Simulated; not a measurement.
# PH₄ (doublet): one geometry, many settings at distance P1–H2 = 1.822 Å

Aim: run PH₄ (doublet) at one geometry under a spread of methods and options, and see what each costs and gives.

Computed with an electronic-structure code, Gaussian basis. Level: the settings change from run to run.

15 further runs of the same task are left out: 11 that didn't finish, 4 set aside as unsound or not needed.

**1. What is computed**

The geometry derives from a PBE0/def2-TZVP stationary point (not a proven minimum). One bond is set to the value named and the two fragments are kept rigid.

5 atoms, charge 0, spin multiplicity 2.

Atoms are counted from 1 here; the program's logs count them from 0.

Bond lengths: P1–H3 1.410 Å, P1–H4 1.410 Å, P1–H5 1.519 Å. Angles: H3–P1–H4 99.8°, H3–P1–H5 92.8°, H4–P1–H5 92.8°.

**2. HF/6-31G***

Input file in.yaml:

```yaml
crystal:
  periodic: [false, false, false]
  atoms:
    - {symbol: P, position_ang: [0.044961, 0.000000, 0.008696]}
    - {symbol: H, position_ang: [0.184031, 0.000000, -1.807989]}
    - {symbol: H, position_ang: [-0.863296, 1.078238, 0.008696]}
    - {symbol: H, position_ang: [-0.863296, -1.078238, 0.008696]}
    - {symbol: H, position_ang: [0.160911, 0.000000, 1.523364]}
basis:
  gaussian: {orbitals: "6-31G*", fitting: {mean_field: def2-universal-jkfit}}
magnetization: {spin_polarized: false, initial_magnetization: 1}
hamiltonian: {xc: hf}
output: {forces: true, orbitals: {seedname: orbitals}}
```

Started as:

```sh
dft run in.yaml --threads 1 --pin off --events-out ev --progress --plain --max-ram 2393MiB
```

Log:

```text
Functional definition: HF
  name "HF"
  cite "Fock, Z. Phys. 61, 126 (1930) doi:10.1007/BF01340294"
  parent pbe
  exchange = exact_x
  correlation = 0
200 factors; integrals over basis functions are off by at most 1.4e-1 eV
mean field evaluation 1: about -9330.8032 eV, gradient 8.9e0 eV
mean field evaluation 2: about -9331.2619 eV, gradient 2.5e0 eV
mean field evaluation 4: about -9331.3405 eV, gradient 4.9e-1 eV
mean field evaluation 8: about -9331.3582 eV, gradient 1.2e-5 eV
mean field -9331.35824338 eV, -342.9210904226 hartree, gradient 1.2e-5 eV, S^2 0.750000; 0 other end points of the search recorded, 0 dependent functions left out
the calculation of the forces begins
reference -9331.35824338 eV, -342.9210904226 hartree; 10, 9 occupied and 17, 18 virtual orbitals, 200 factors
Total energy: -9331.35824338 eV, -342.9210904226 hartree
Atom 0 at     0.044961     0.000000     0.008696 Å, force    -0.274292     0.000000     1.765569 eV/Å
Atom 1 at     0.184031     0.000000    -1.807989 Å, force    -0.038690     0.000000     0.105427 eV/Å
Atom 2 at    -0.863296     1.078238     0.008696 Å, force     0.130148    -0.363349    -0.172019 eV/Å
Atom 3 at    -0.863296    -1.078238     0.008696 Å, force     0.130148     0.363349    -0.172019 eV/Å
Atom 4 at     0.160911     0.000000     1.523364 Å, force     0.052685    -0.000000    -1.526957 eV/Å
Dipole moment:    -0.140456     0.000000     0.119817 e Å
```

Run time: 0.15 s. Hardware: 1 thread of Intel Xeon Platinum 8259CL at 2.50GHz, shared host.

**3. MP2 on UHF/cc-pVDZ**

in.yaml, as its differences from that of step 2:

```diff
@@ -9,5 +9,4 @@
 basis:
-  gaussian: {orbitals: "6-31G*", fitting: {mean_field: def2-universal-jkfit}}
-magnetization: {spin_polarized: false, initial_magnetization: 1}
-hamiltonian: {xc: hf}
-output: {forces: true, orbitals: {seedname: orbitals}}
+  gaussian: {orbitals: cc-pVDZ}
+magnetization: {spin_polarized: true, initial_magnetization: 1}
+correlation: {method: mp2, electrons: outside_noble_gas}
```

Same command.

Log:

```text
Functional definition: HF
  name "HF"
  cite "Fock, Z. Phys. 61, 126 (1930) doi:10.1007/BF01340294"
  parent pbe
  exchange = exact_x
  correlation = 0
365 factors; integrals over basis functions are off by at most 1.5e-3 eV
mean field evaluation 1: about -9331.4503 eV, gradient 7.7e0 eV
mean field evaluation 2: about -9331.4707 eV, gradient 7.7e0 eV
mean field evaluation 4: about -9332.3126 eV, gradient 1.1e0 eV
mean field evaluation 8: about -9332.3458 eV, gradient 8.8e-2 eV
mean field -9332.34612682 eV, -342.9573944691 hartree, gradient 3.0e-6 eV, S^2 0.800786; 0 other end points of the search recorded, 0 dependent functions left out
5 core orbitals not correlated: weight in the atoms' cores, before any rotation towards them, 1.000 or more for the frozen orbitals, at most 0.000 for the correlated occupied ones
reference -9332.34612682 eV, -342.9573944691 hartree; 5, 4 occupied and 28, 29 virtual orbitals, 365 factors
second order -3.82995230 eV of doubles, -0.00000000 eV of singles
Total energy: -9336.17607912 eV, -343.0981426202 hartree
```

Run time: 0.33 s. Hardware: 1 thread of Intel Xeon Platinum 8259CL at 2.50GHz, shared host.

From the report: ⟨S²⟩ of the determinant 0.801 (pure doublet: 0.75).

**4. MP2 on UHF/6-31G**

in.yaml, as its differences from that of step 3:

```diff
@@ -9,4 +9,5 @@
 basis:
-  gaussian: {orbitals: cc-pVDZ}
+  gaussian: {orbitals: 6-31G}
 magnetization: {spin_polarized: true, initial_magnetization: 1}
-correlation: {method: mp2, electrons: outside_noble_gas}
+hamiltonian: {pseudopotentials: {relativity: scalar}}
+correlation: {method: mp2, electrons: valence}
```

The command is unchanged.

Log:

```text
Functional definition: HF
  name "HF"
  cite "Fock, Z. Phys. 61, 126 (1930) doi:10.1007/BF01340294"
  parent pbe
  exchange = exact_x
  correlation = 0
271 factors; integrals over basis functions are off by at most 2.5e-4 eV
mean field evaluation 1: about -9349.2723 eV, gradient 6.9e0 eV
mean field evaluation 2: about -9349.2760 eV, gradient 6.9e0 eV
mean field evaluation 4: about -9349.9615 eV, gradient 1.2e0 eV
mean field evaluation 8: about -9350.0068 eV, gradient 8.3e-3 eV
mean field -9350.00678702 eV, -343.6064117609 hartree, gradient 1.4e-6 eV, S^2 0.795025; 0 other end points of the search recorded, 0 dependent functions left out
5 core orbitals not correlated: weight in the atoms' cores, before any rotation towards them, 1.000 or more for the frozen orbitals, at most 0.000 for the correlated occupied ones
reference -9350.00678702 eV, -343.6064117609 hartree; 5, 4 occupied and 11, 12 virtual orbitals, 271 factors
second order -1.82712658 eV of doubles, -0.00000000 eV of singles
Total energy: -9351.83391361 eV, -343.6735574243 hartree
Relativity: scalar
```

Run time: 0.21 s. Hardware: 1 thread of Intel Xeon Platinum 8259CL at 2.50GHz, shared host.

From the report: ⟨S²⟩ of the determinant 0.795 (pure doublet: 0.75).

**5. HF/6-31++G****

in.yaml, as its differences from that of step 4:

```diff
@@ -9,5 +9,5 @@
 basis:
-  gaussian: {orbitals: 6-31G}
+  gaussian: {orbitals: "6-31++G**"}
 magnetization: {spin_polarized: true, initial_magnetization: 1}
-hamiltonian: {pseudopotentials: {relativity: scalar}}
-correlation: {method: mp2, electrons: valence}
+hamiltonian: {xc: hf, pseudopotentials: {relativity: scalar}}
+output: {forces: true, orbitals: {seedname: orbitals}}
```

Launched as before.

Log, shortened:

```text
Functional definition: HF
  name "HF"
  cite "Fock, Z. Phys. 61, 126 (1930) doi:10.1007/BF01340294"
  parent pbe
[...]
429 factors; integrals over basis functions are off by at most 7.9e-4 eV
[...]
mean field -9351.77485350 eV, -343.6713870053 hartree, gradient 2.3e-5 eV, S^2 0.799393; 0 other end points of the search recorded, 0 dependent functions left out
[...]
reference -9351.77485350 eV, -343.6713870053 hartree; 10, 9 occupied and 37, 38 virtual orbitals, 429 factors
Total energy: -9351.77485350 eV, -343.6713870053 hartree
Relativity: scalar
Atom 0 at     0.044961     0.000000     0.008696 Å, force    -0.273898     0.000000     0.922614 eV/Å
Atom 1 at     0.184031     0.000000    -1.807989 Å, force    -0.030571    -0.000000     0.456042 eV/Å
Atom 2 at    -0.863296     1.078238     0.008696 Å, force     0.105380    -0.303564    -0.143481 eV/Å
Atom 3 at    -0.863296    -1.078238     0.008696 Å, force     0.105380     0.303564    -0.143481 eV/Å
Atom 4 at     0.160911     0.000000     1.523364 Å, force     0.093709    -0.000000    -1.091695 eV/Å
Dipole moment:    -0.111265     0.000000     0.134319 e Å
```

Run time: 0.57 s. Hardware: 1 thread of Intel Xeon Platinum 8259CL at 2.50GHz, shared host.

From the report: ⟨S²⟩ of the determinant 0.799 (pure doublet: 0.75).

**6. BCCD on ROHF/6-31G**

in.yaml, as its differences from that of step 5:

```diff
@@ -9,5 +9,6 @@
 basis:
-  gaussian: {orbitals: "6-31++G**"}
-magnetization: {spin_polarized: true, initial_magnetization: 1}
-hamiltonian: {xc: hf, pseudopotentials: {relativity: scalar}}
-output: {forces: true, orbitals: {seedname: orbitals}}
+  gaussian: {orbitals: 6-31G}
+magnetization: {spin_polarized: false, initial_magnetization: 1}
+correlation: {method: bccd, electrons: outside_noble_gas, diis_vectors: 12}
+accuracy: high
+output: {forces: true}
```

The command is unchanged.

Log, shortened:

```text
Functional definition: HF
  name "HF"
  cite "Fock, Z. Phys. 61, 126 (1930) doi:10.1007/BF01340294"
  parent pbe
[...]
472 factors; integrals over basis functions are off by at most 4.2e-9 eV
[...]
mean field -9329.86809971 eV, -342.8663286528 hartree, gradient 3.0e-8 eV, S^2 0.750000; 0 other end points of the search recorded, 0 dependent functions left out
[...]
5 core orbitals not correlated: weight in the atoms' cores, before any rotation towards them, 1.000 or more for the frozen orbitals, at most 0.000 for the correlated occupied ones
reference -9329.86809971 eV, -342.8663286528 hartree; 5, 4 occupied and 11, 12 virtual orbitals, 472 factors
second order -1.90769883 eV of doubles, -0.09497019 eV of singles
cycle   1  -2.49492407 eV  change   -4.9e-1 eV  update   6.3e-2
[...]
cycle  22  -2.74467659 eV  change   2.1e-10 eV  update  4.5e-10
[...]
Total energy: -9332.61277630 eV, -342.9671936569 hartree
Atom 0 at     0.044961     0.000000     0.008696 Å, force     1.024404     0.000000     0.357737 eV/Å
Atom 1 at     0.184031     0.000000    -1.807989 Å, force    -0.015569    -0.000000    -0.168194 eV/Å
Atom 2 at    -0.863296     1.078238     0.008696 Å, force    -0.577036     0.571574    -0.143349 eV/Å
Atom 3 at    -0.863296    -1.078238     0.008696 Å, force    -0.577036    -0.571574    -0.143349 eV/Å
Atom 4 at     0.160911     0.000000     1.523364 Å, force     0.145236     0.000000     0.097154 eV/Å
Dipole moment:    -0.222785    -0.000000     0.159302 e Å
```

Wall time 1.4 s (1 thread of Intel Xeon Platinum 8259CL at 2.50GHz, shared host).

From the report: correlation -2.7447 eV; largest double amplitude 0.06.

**7. MRCISD+Q(3,3)/6-31G**

in.yaml, as its differences from that of step 6:

```diff
@@ -9,6 +9,5 @@
 basis:
-  gaussian: {orbitals: 6-31G}
+  gaussian: {orbitals: 6-31G, fitting: {mean_field: def2-universal-jkfit}}
 magnetization: {spin_polarized: false, initial_magnetization: 1}
-correlation: {method: bccd, electrons: outside_noble_gas, diis_vectors: 12}
+correlation: {method: fic_mrcisd_q, electrons: valence, active_space: {window: {electrons: 3, orbitals: 3}, states: [{multiplicity: 2, weights: [1, 1, 1]}]}}
 accuracy: high
-output: {forces: true}
```

Launched as before.

Log, shortened:

```text
Functional definition: HF
  name "HF"
  cite "Fock, Z. Phys. 61, 126 (1930) doi:10.1007/BF01340294"
  parent pbe
[...]
200 factors; integrals over basis functions are off by at most 1.4e-1 eV
[...]
mean field -9329.86814036 eV, -342.8663301464 hartree, gradient 2.4e-8 eV, S^2 0.750000; 0 other end points of the search recorded, 0 dependent functions left out
reference -9329.86814036 eV, -342.8663301464 hartree; 10, 9 occupied and 11, 12 virtual orbitals, 200 factors
state -9329.80542162 eV, -342.8640252754 hartree
state -9324.82789266 eV, -342.6811044600 hartree
state -9323.77578877 eV, -342.6424403550 hartree
contracted CI cycle   1: correlation 0.00000000 eV, 0.0000000000 hartree, residual 1.08e1 eV
contracted CI cycle   2: correlation -2.55243998 eV, -0.0938004391 hartree, residual 2.00e0 eV
[...]
contracted CI cycle  13: correlation -3.33395401 eV, -0.1225205499 hartree, residual 8.91e-5 eV
contracted CI cycle  14: correlation -3.33395401 eV, -0.1225205499 hartree, residual 2.78e-5 eV
contracted CI cycle  15: correlation -3.33395401 eV, -0.1225205499 hartree, residual 9.15e-6 eV
contracted CI cycle  16: correlation -3.33395401 eV, -0.1225205499 hartree, residual 3.92e-6 eV
contracted CI cycle  17: correlation -3.33395401 eV, -0.1225205499 hartree, residual 2.22e-6 eV
contracted CI cycle  18: correlation -3.33395401 eV, -0.1225205499 hartree, residual 1.30e-6 eV
contracted CI cycle  19: correlation -3.33395401 eV, -0.1225205499 hartree, residual 4.91e-7 eV
contracted CI cycle  20: correlation -3.33395401 eV, -0.1225205499 hartree, residual 1.53e-7 eV
contracted CI cycle  21: correlation -3.33395401 eV, -0.1225205499 hartree, residual 5.00e-8 eV
state -9323.77578877 eV, -342.6424403550 hartree; corrected -9327.89708313 eV, -342.7938951294 hartree
Total energy: -9329.41504256 eV, -342.8496791094 hartree
```

Wall time 1.1 s (1 thread of Intel Xeon Platinum 8259CL at 2.50GHz, shared host).

From the report: 4 determinants; active occupations (of the averaged states) 1.63, 1.04, 0.34.

**8. CCSD on ROHF/6-31G**

Input file in.yaml:

```yaml
crystal:
  periodic: [false, false, false]
  atoms:
    - {symbol: P, position_ang: [0.044961, 0.000000, 0.008696]}
    - {symbol: H, position_ang: [0.184031, 0.000000, -1.807989]}
    - {symbol: H, position_ang: [-0.863296, 1.078238, 0.008696]}
    - {symbol: H, position_ang: [-0.863296, -1.078238, 0.008696]}
    - {symbol: H, position_ang: [0.160911, 0.000000, 1.523364]}
basis:
  gaussian: {orbitals: 6-31G}
magnetization: {spin_polarized: false, initial_magnetization: 1}
correlation: {method: ccsd, electrons: outside_noble_gas}
output: {forces: true}
```

Same command.

Log, shortened:

```text
Functional definition: HF
  name "HF"
  cite "Fock, Z. Phys. 61, 126 (1930) doi:10.1007/BF01340294"
  parent pbe
[...]
268 factors; integrals over basis functions are off by at most 2.6e-4 eV
[...]
mean field -9329.86792092 eV, -342.8663220824 hartree, gradient 1.6e-6 eV, S^2 0.750000; 0 other end points of the search recorded, 0 dependent functions left out
5 core orbitals not correlated: weight in the atoms' cores, before any rotation towards them, 1.000 or more for the frozen orbitals, at most 0.000 for the correlated occupied ones
reference -9329.86792092 eV, -342.8663220824 hartree; 5, 4 occupied and 11, 12 virtual orbitals, 268 factors
second order -1.90767195 eV of doubles, -0.09497103 eV of singles
cycle   1  -2.46889768 eV  change   -4.6e-1 eV  update   6.3e-2
[...]
cycle  12  -2.74285769 eV  change    1.1e-6 eV  update   7.1e-7
[...]
Total energy: -9332.61077862 eV, -342.9671202434 hartree
Atom 0 at     0.044961     0.000000     0.008696 Å, force     1.022168    -0.000000     0.365049 eV/Å
Atom 1 at     0.184031     0.000000    -1.807989 Å, force    -0.015273    -0.000000    -0.169678 eV/Å
Atom 2 at    -0.863296     1.078238     0.008696 Å, force    -0.575997     0.570987    -0.143414 eV/Å
Atom 3 at    -0.863296    -1.078238     0.008696 Å, force    -0.575997    -0.570987    -0.143414 eV/Å
Atom 4 at     0.160911     0.000000     1.523364 Å, force     0.145098     0.000000     0.091457 eV/Å
Dipole moment:    -0.222815    -0.000000     0.159754 e Å
```

It took 0.57 s on 1 thread of Intel Xeon Platinum 8259CL at 2.50GHz, shared host.

From the report: correlation -2.7429 eV; T1 0.034; largest double amplitude 0.07.

**9. CASCI(3,2)/6-31G**

in.yaml, as its differences from that of step 8:

```diff
@@ -11,3 +11,3 @@
 magnetization: {spin_polarized: false, initial_magnetization: 1}
-correlation: {method: ccsd, electrons: outside_noble_gas}
-output: {forces: true}
+correlation: {active_space: {window: {electrons: 3, orbitals: 2}, fixed_orbitals: true}}
+scf: {lower_state_search: full}
```

The command is unchanged.

Log:

```text
Functional definition: HF
  name "HF"
  cite "Fock, Z. Phys. 61, 126 (1930) doi:10.1007/BF01340294"
  parent pbe
  exchange = exact_x
  correlation = 0
268 factors; integrals over basis functions are off by at most 2.6e-4 eV
mean field evaluation 1: about -9329.3514 eV, gradient 8.2e0 eV
mean field evaluation 2: about -9329.3549 eV, gradient 8.2e0 eV
mean field evaluation 4: about -9329.8086 eV, gradient 9.0e-1 eV
mean field evaluation 8: about -9329.8680 eV, gradient 1.4e-4 eV
mean field evaluation 16: about -9304.4240 eV, gradient 4.3e1 eV
mean field evaluation 32: about -9329.6953 eV, gradient 1.4e0 eV
mean field -9329.86792092 eV, -342.8663220824 hartree, gradient 1.6e-6 eV, S^2 0.750000; 3 other end points of the search recorded, 0 dependent functions left out
reference -9329.86792092 eV, -342.8663220824 hartree; 10, 9 occupied and 11, 12 virtual orbitals, 268 factors
state -9329.86792092 eV, -342.8663220824 hartree
Total energy: -9329.86792092 eV, -342.8663220824 hartree
```

Wall time 0.24 s (1 thread of Intel Xeon Platinum 8259CL at 2.50GHz, shared host).

From the report: 2 determinants; active occupations 2.00, 1.00. With so small a space the active step adds no correlation: the energy is the mean field's.

**10. CASCI(5,7)/6-31G**

in.yaml, as its differences from that of step 9:

```diff
@@ -11,3 +11,3 @@
 magnetization: {spin_polarized: false, initial_magnetization: 1}
-correlation: {active_space: {window: {electrons: 3, orbitals: 2}, fixed_orbitals: true}}
-scf: {lower_state_search: full}
+correlation: {active_space: {window: {electrons: 5, orbitals: 7}, fixed_orbitals: true}}
+output: {forces: true}
```

The command is unchanged.

Log, shortened:

```text
Functional definition: HF
  name "HF"
  cite "Fock, Z. Phys. 61, 126 (1930) doi:10.1007/BF01340294"
  parent pbe
[...]
268 factors; integrals over basis functions are off by at most 2.6e-4 eV
[...]
mean field -9329.86792092 eV, -342.8663220824 hartree, gradient 1.6e-6 eV, S^2 0.750000; 0 other end points of the search recorded, 0 dependent functions left out
reference -9329.86792092 eV, -342.8663220824 hartree; 10, 9 occupied and 11, 12 virtual orbitals, 268 factors
state -9330.48326357 eV, -342.8889355076 hartree
[...]
Total energy: -9330.48326357 eV, -342.8889355076 hartree
Atom 0 at     0.044961     0.000000     0.008696 Å, force     0.580757    -0.000000     0.515469 eV/Å
Atom 1 at     0.184031     0.000000    -1.807989 Å, force    -0.069197    -0.000000    -0.385615 eV/Å
Atom 2 at    -0.863296     1.078238     0.008696 Å, force    -0.291134     0.170847    -0.147183 eV/Å
Atom 3 at    -0.863296    -1.078238     0.008696 Å, force    -0.291134    -0.170847    -0.147183 eV/Å
Atom 4 at     0.160911     0.000000     1.523364 Å, force     0.070707    -0.000000     0.164510 eV/Å
Dipole moment:    -0.211021    -0.000000     0.116106 e Å
```

Run time: 0.3 s. Hardware: 1 thread of Intel Xeon Platinum 8259CL at 2.50GHz, shared host.

From the report: 365 determinants; active occupations 1.99, 1.97, 1.00, 0.04, 0.01, 0.00, 0.00.

**11. All runs side by side**

Where basis and cores are those of an earlier FCI/6-31G run (-9332.6567 eV), and the state is the same kind, the miss against it is given.

| level | correlated | functions | energy (eV) | from FCI (meV) | time |
| --- | --- | --- | --- | --- | --- |
| HF/6-31G* |  | 27 | -9331.3582 |  | 0.15 s |
| MP2 on UHF/cc-pVDZ | outside noble gas | 38 | -9336.1761 |  | 0.33 s |
| MP2 on UHF/6-31G (relativity set) | valence | 21 | -9351.8339 |  | 0.21 s |
| HF/6-31++G** (relativity set) |  | 47 | -9351.7749 |  | 0.57 s |
| BCCD on ROHF/6-31G | outside noble gas | 21 | -9332.6128 | 43.9 | 1.4 s |
| MRCISD+Q(3,3)/6-31G (mean of several states) | valence | 21 | -9329.4150 |  | 1.1 s |
| CCSD on ROHF/6-31G | outside noble gas | 21 | -9332.6108 | 45.9 | 0.57 s |
| CASCI(3,2)/6-31G |  | 21 | -9329.8679 | 2788.8 | 0.24 s |
| CASCI(5,7)/6-31G |  | 21 | -9330.4833 | 2173.4 | 0.3 s |

**12. Outcome**

| quantity | value |
| --- | --- |
| runs | 9 |
| quickest | HF/6-31G*, 0.15 s |
| slowest | BCCD on ROHF/6-31G, 1.4 s |

In words: Total energies in different bases, with other cores or another treatment of relativity can't be set against each other. BCCD on ROHF/6-31G took 9 times as long as HF/6-31G*; the jobs differ in more than the method. Among the correlated runs with a miss given, it spans +44 to +46 meV. Hartree-Fock, CASSCF and CASCI lack dynamic correlation by design.
